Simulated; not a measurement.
# BNH (quartet): one geometry, many settings at scale of all distances = 1.000

Aim: run BNH (quartet) at one geometry under a spread of methods and options, and see what each costs and gives.

Computed with an electronic-structure code, Gaussian basis. Level: the settings change from run to run.

22 further runs of the same task are left out: 16 that didn't finish, 6 set aside as unsound or not needed.

## 1. What is computed

The geometry derives from a PBE0/def2-TZVP stationary point (not a proven minimum). All distances are scaled together.

3 atoms, charge 0, spin multiplicity 4.

Atoms are counted from 1 here; the program's logs count them from 0.

Bond lengths: B1–N2 1.465 Å, N2–H3 1.030 Å. Angles: B1–N2–H3 111.7°.

## 2. MP2 on UHF/6-31G*

The input, in.yaml:

```yaml
crystal:
  periodic: [false, false, false]
  atoms:
    - {symbol: B, position_ang: [0.000000, 0.079752, 0.863775]}
    - {symbol: N, position_ang: [0.000000, -0.117617, -0.587927]}
    - {symbol: H, position_ang: [0.000000, 0.779045, -1.094669]}
basis:
  gaussian: {orbitals: "6-31G*"}
magnetization: {spin_polarized: true, initial_magnetization: 3}
correlation: {method: mp2, electrons: valence}
```

Command:

```
> dft run in.yaml --threads 1 --pin off --events-out ev --progress --plain --max-ram 2393MiB
```

The log of the run:

```text
Functional definition: HF
  name "HF"
  cite "Fock, Z. Phys. 61, 126 (1930) doi:10.1007/BF01340294"
  parent pbe
  exchange = exact_x
  correlation = 0
311 factors; integrals over basis functions are off by at most 7.6e-4 eV
mean field evaluation 1: about -2162.2581 eV, gradient 1.1e1 eV
mean field evaluation 2: about -2162.2593 eV, gradient 1.1e1 eV
mean field evaluation 4: about -2163.8736 eV, gradient 2.4e0 eV
mean field evaluation 8: about -2164.0592 eV, gradient 2.7e-1 eV
mean field evaluation 16: about -2163.1724 eV, gradient 4.7e-2 eV
mean field evaluation 32: about -2164.0438 eV, gradient 7.6e-1 eV
mean field evaluation 64: about -2164.0608 eV, gradient 3.0e-2 eV
mean field evaluation 96: about -2163.8186 eV, gradient 1.9e-4 eV
mean field -2164.06090887 eV, -79.5277715479 hartree, gradient 3.2e-6 eV, S^2 3.755672; 12 other end points of the search recorded, 0 dependent functions left out
2 core orbitals not correlated: weight in the atoms' cores, before any rotation towards them, 1.000 or more for the frozen orbitals, at most 0.000 for the correlated occupied ones
reference -2164.06090887 eV, -79.5277715479 hartree; 6, 3 occupied and 24, 27 virtual orbitals, 311 factors
second order -4.39941829 eV of doubles, -0.00000000 eV of singles
Total energy: -2168.46032717 eV, -79.6894471882 hartree
```

Run time: 0.48 s. Hardware: 1 thread of Arm Neoverse V1, shared host.

From the report: ⟨S²⟩ of the determinant 3.756 (pure quartet: 3.75).

## 3. NEVPT2(5,5)/cc-pVDZ

The input, in.yaml:

```yaml
crystal:
  periodic: [false, false, false]
  atoms:
    - {symbol: B, position_ang: [0.000000, 0.079752, 0.863775]}
    - {symbol: N, position_ang: [0.000000, -0.117617, -0.587927]}
    - {symbol: H, position_ang: [0.000000, 0.779045, -1.094669]}
basis:
  gaussian: {orbitals: cc-pVDZ}
magnetization: {spin_polarized: false, initial_magnetization: 3}
correlation: {method: sc_nevpt2, electrons: valence, active_space: {window: {electrons: 5, orbitals: 5}, states: [{multiplicity: 4, weights: [1, 1]}], root: 0}}
```

Launched as before.

The log of the run (excerpt; [...] marks lines left out):

```text
Functional definition: HF
  name "HF"
  cite "Fock, Z. Phys. 61, 126 (1930) doi:10.1007/BF01340294"
  parent pbe
[...]
606 factors; integrals over basis functions are off by at most 1.4e-7 eV
[...]
mean field -2164.25715355 eV, -79.5349834067 hartree, gradient 2.5e-6 eV, S^2 3.750000; 12 other end points of the search recorded, 0 dependent functions left out
reference -2164.25715355 eV, -79.5349834067 hartree; 8, 5 occupied and 25, 28 virtual orbitals, 606 factors
state -2164.31666819 eV, -79.5371705295 hartree
state -2164.11505375 eV, -79.5297613354 hartree
state -2164.31666819 eV, -79.5371705295 hartree; corrected -2168.92753701 eV, -79.7066168331 hartree
state -2164.11505375 eV, -79.5297613354 hartree; corrected -2168.73623434 eV, -79.6995865897 hartree
Total energy: -2168.92753701 eV, -79.7066168331 hartree
```

It took 0.69 s on 1 thread of Arm Neoverse V1, shared host.

From the report: 12 determinants; active occupations (of the averaged states) 1.93, 1.06, 1.00, 0.56, 0.45.

## 4. CCSD/def2-SVP

The input, in.yaml:

```yaml
crystal:
  periodic: [false, false, false]
  atoms:
    - {symbol: B, position_ang: [0.000000, 0.079752, 0.863775]}
    - {symbol: N, position_ang: [0.000000, -0.117617, -0.587927]}
    - {symbol: H, position_ang: [0.000000, 0.779045, -1.094669]}
basis:
  gaussian: {orbitals: def2-SVP, point_charges: [{charge: 1.00, position_ang: [4.221, -0.886, -0.369]}]}
magnetization: {spin_polarized: false, initial_magnetization: 3}
hamiltonian: {xc: {name: B3LYP}}
correlation: {method: ccsd, electrons: outside_noble_gas}
```

Same command.

The log of the run (excerpt; [...] marks lines left out):

```text
Functional definition: B3LYP
  name "B3LYP"
  cite "Stephens, Devlin, Chabalowski & Frisch, J. Phys. Chem. 98, 11623 (1994) doi:10.1021/j100096a001"
  cite "Becke, Phys. Rev. A 38, 3098 (1988) doi:10.1103/PhysRevA.38.3098"
  cite "Lee, Yang & Parr, Phys. Rev. B 37, 785 (1988) doi:10.1103/PhysRevB.37.785"
  cite "Vosko, Wilk & Nusair, Can. J. Phys. 58, 1200 (1980) doi:10.1139/p80-159"
[...]
341 factors; integrals over basis functions are off by at most 1.1e-3 eV
[...]
mean field -2173.86996386 eV, -79.8882476700 hartree, gradient 2.4e-6 eV, S^2 3.750000; 4 other end points of the search recorded, 0 dependent functions left out
[...]
2 core orbitals not correlated: weight in the atoms' cores, before any rotation towards them, 1.000 or more for the frozen orbitals, at most 0.000 for the correlated occupied ones
reference -2162.08300288 eV, -79.4550848432 hartree; 6, 3 occupied and 25, 28 virtual orbitals, 341 factors
second order -4.80607711 eV of doubles, -0.25024746 eV of singles
cycle   1  -5.27177052 eV  change   -2.2e-1 eV  update   5.3e-2
[...]
cycle  21  -5.44340119 eV  change    4.0e-6 eV  update   1.0e-5
Total energy: -2167.52640407 eV, -79.6551261472 hartree
```

Wall time 2 s (1 thread of Arm Neoverse V1, shared host).

From the report: correlation -5.4434 eV; T1 0.018; largest double amplitude 0.04. The orbitals are Kohn-Sham ones, so correlation energy and T1 don't compare with those on Hartree-Fock orbitals.

## 5. CCSDT/6-31G

The input, in.yaml:

```yaml
crystal:
  periodic: [false, false, false]
  atoms:
    - {symbol: B, position_ang: [0.000000, 0.079752, 0.863775]}
    - {symbol: N, position_ang: [0.000000, -0.117617, -0.587927]}
    - {symbol: H, position_ang: [0.000000, 0.779045, -1.094669]}
basis:
  gaussian: {orbitals: 6-31G}
magnetization: {spin_polarized: true, initial_magnetization: 3}
hamiltonian: {xc: {name: r2SCAN}}
correlation: {method: ccsdt, electrons: outside_noble_gas}
```

Launched as before.

The log of the run (excerpt; [...] marks lines left out):

```text
Functional definition: r2SCAN
  name "r2SCAN"
  cite "Furness, Kaplan, Ning, Perdew & Sun, J. Phys. Chem. Lett. 11, 8208 (2020) doi:10.1021/acs.jpclett.0c02405"
  cite "Furness, Kaplan, Ning, Perdew & Sun, J. Phys. Chem. Lett. 11, 9248 (2020) doi:10.1021/acs.jpclett.0c03077"
  parent r2scan
[...]
465 factors; integrals over basis functions are off by at most 9.2e-8 eV
[...]
mean field -2173.65152279 eV, -79.8802201087 hartree, gradient 1.8e-6 eV, S^2 3.753178; 12 other end points of the search recorded, 0 dependent functions left out
2 core orbitals not correlated: weight in the atoms' cores, before any rotation towards them, 1.000 or more for the frozen orbitals, at most 0.000 for the correlated occupied ones
reference -2162.97278766 eV, -79.4877838308 hartree; 6, 3 occupied and 12, 15 virtual orbitals, 465 factors
second order -2.98033602 eV of doubles, -0.13320083 eV of singles
cycle   1  -3.24946119 eV  change   -1.4e-1 eV  update   6.0e-2
[...]
cycle  10  -3.52922216 eV  change    3.4e-7 eV  update   4.0e-7
Total energy: -2166.50200981 eV, -79.6174803528 hartree
```

It took 8 s on 1 thread of Arm Neoverse V1, shared host.

From the report: ⟨S²⟩ of the determinant 3.753 (pure quartet: 3.75); correlation -3.5292 eV; T1 0.075; largest double amplitude 0.09. The orbitals are Kohn-Sham ones, so correlation energy and T1 don't compare with those on Hartree-Fock orbitals.

## 6. CCSD/def2-mTZVP

in.yaml: that of step 5 with these lines changed.

```diff
@@ -7,5 +7,5 @@
 basis:
-  gaussian: {orbitals: 6-31G}
+  gaussian: {orbitals: def2-mTZVP}
 magnetization: {spin_polarized: true, initial_magnetization: 3}
-hamiltonian: {xc: {name: r2SCAN}}
-correlation: {method: ccsdt, electrons: outside_noble_gas}
+hamiltonian: {xc: {name: B3LYP}}
+correlation: {method: ccsd, electrons: outside_noble_gas}
```

Same command.

The log of the run (excerpt; [...] marks lines left out):

```text
Functional definition: B3LYP
  name "B3LYP"
  cite "Stephens, Devlin, Chabalowski & Frisch, J. Phys. Chem. 98, 11623 (1994) doi:10.1021/j100096a001"
  cite "Becke, Phys. Rev. A 38, 3098 (1988) doi:10.1103/PhysRevA.38.3098"
  cite "Lee, Yang & Parr, Phys. Rev. B 37, 785 (1988) doi:10.1103/PhysRevB.37.785"
  cite "Vosko, Wilk & Nusair, Can. J. Phys. 58, 1200 (1980) doi:10.1139/p80-159"
[...]
367 factors; integrals over basis functions are off by at most 1.1e-3 eV
[...]
mean field -2176.27532242 eV, -79.9766429665 hartree, gradient 6.4e-6 eV, S^2 3.753282; 4 other end points of the search recorded, 0 dependent functions left out
2 core orbitals not correlated: weight in the atoms' cores, before any rotation towards them, 1.000 or more for the frozen orbitals, at most 0.000 for the correlated occupied ones
reference -2164.39842845 eV, -79.5401751634 hartree; 6, 3 occupied and 33, 36 virtual orbitals, 367 factors
second order -4.97957813 eV of doubles, -0.25343140 eV of singles
cycle   1  -5.36197068 eV  change   -1.3e-1 eV  update   5.4e-2
[...]
cycle  13  -5.55025720 eV  change    4.9e-9 eV  update   5.8e-6
Total energy: -2169.94868564 eV, -79.7441433534 hartree
```

Run time: 2.3 s. Hardware: 1 thread of Arm Neoverse V1, shared host.

From the report: ⟨S²⟩ of the determinant 3.753 (pure quartet: 3.75); correlation -5.5503 eV; T1 0.014; largest double amplitude 0.03. The orbitals are Kohn-Sham ones, so correlation energy and T1 don't compare with those on Hartree-Fock orbitals.

## 7. BCCD on ROHF/6-31++G**

The input, in.yaml:

```yaml
crystal:
  periodic: [false, false, false]
  atoms:
    - {symbol: B, position_ang: [0.000000, 0.079752, 0.863775]}
    - {symbol: N, position_ang: [0.000000, -0.117617, -0.587927]}
    - {symbol: H, position_ang: [0.000000, 0.779045, -1.094669]}
basis:
  gaussian: {orbitals: "6-31++G**"}
magnetization: {spin_polarized: false, initial_magnetization: 3}
correlation: {method: bccd, electrons: outside_noble_gas}
scf: {lower_state_search: light}
```

Same command.

The log of the run (excerpt; [...] marks lines left out):

```text
Functional definition: HF
  name "HF"
  cite "Fock, Z. Phys. 61, 126 (1930) doi:10.1007/BF01340294"
  parent pbe
[...]
398 factors; integrals over basis functions are off by at most 1.2e-3 eV
[...]
mean field -2164.19980960 eV, -79.5328760555 hartree, gradient 5.5e-6 eV, S^2 3.750000; 15 other end points of the search recorded, 0 dependent functions left out
[...]
determinant -2164.19980960 eV, -79.5328760555 hartree, with singles and doubles -2169.51729539 eV, -79.7282900540 hartree
determinant -2163.94046559 eV, -79.5233453388 hartree, with singles and doubles -2169.22453066 eV, -79.7175311485 hartree
determinant -2163.34141870 eV, -79.5013307717 hartree, with singles and doubles -2168.73047535 eV, -79.6993749509 hartree
determinant -2162.32263077 eV, -79.4638910060 hartree, with singles and doubles -2167.59630378 eV, -79.6576949145 hartree
determinant -2164.19980960 eV, -79.5328760555 hartree, with singles and doubles -2169.54197789 eV, -79.7291971193 hartree
determinant -2163.94046559 eV, -79.5233453388 hartree, with singles and doubles -2169.25369643 eV, -79.7186029710 hartree
2 core orbitals not correlated: weight in the atoms' cores, before any rotation towards them, 1.000 or more for the frozen orbitals, at most 0.000 for the correlated occupied ones
reference -2164.19980960 eV, -79.5328760555 hartree; 6, 3 occupied and 36, 39 virtual orbitals, 398 factors
second order -4.67112788 eV of doubles, -0.07010474 eV of singles
cycle   1  -5.33176821 eV  change    1.0e-2 eV  update   9.4e-3
[...]
cycle   9  -5.33093977 eV  change    6.0e-7 eV  update   1.0e-5
Total energy: -2169.53074937 eV, -79.7287844787 hartree
```

Run time: 4.5 s. Hardware: 1 thread of Arm Neoverse V1, shared host.

From the report: correlation -5.3309 eV; largest double amplitude 0.03.

## 8. The runs in one table

Where basis and cores are those of an earlier FCI/6-31G run (-2166.5333 eV), and the state is the same kind, the miss against it is given.

```
                                                   level         correlated  functions  energy (eV)  from FCI (meV)    time
                                       MP2 on UHF/6-31G*            valence         32   -2168.4603                  0.48 s
         NEVPT2(5,5)/cc-pVDZ (lowest root of an average)            valence         33   -2168.9275                  0.69 s
CCSD/def2-SVP (beside a point charge, on B3LYP orbitals)  outside noble gas         33   -2167.5264                     2 s
                        CCSDT/6-31G (on r2SCAN orbitals)  outside noble gas         20   -2166.5020            31.3     8 s
                     CCSD/def2-mTZVP (on B3LYP orbitals)  outside noble gas         41   -2169.9487                   2.3 s
                                  BCCD on ROHF/6-31++G**  outside noble gas         44   -2169.5307                   4.5 s
```

## 9. What came out

| quantity | value |
| --- | --- |
| runs | 6 |
| quickest | MP2 on UHF/6-31G*, 0.48 s |
| slowest | CCSDT/6-31G (on r2SCAN orbitals), 8 s |

Total energies in different bases, with other cores or another treatment of relativity can't be set against each other. CCSDT/6-31G (on r2SCAN orbitals) took 17 times as long as MP2 on UHF/6-31G*; the jobs differ in more than the method. Cores frozen from Kohn-Sham orbitals shift the total energy.
